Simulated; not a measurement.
With the unnamed program at the PBE+D3(BJ) level (PAW), Mo in the bcc (W type) structure (Im-3m) relaxes to a = 3.130 Å.

Electronic character: metallic (no gap).

Measured, for comparison: a (Å) 3.141 [static lattice; 0 K; as given in Daniel Mejia-Rodriguez, S. B. Trickey, Physical review. B. (2018), arXiv:1807.09216] against 3.130. The calculation is for a static lattice.

The PBE+D3(BJ) relaxation kept the symmetry of its start. The run is not spin-polarised. The pairwise dispersion correction was not fitted to metals. Spin–orbit coupling is left out wherever it is not named.

Potentials: the earlier of the program's two PAW sets.
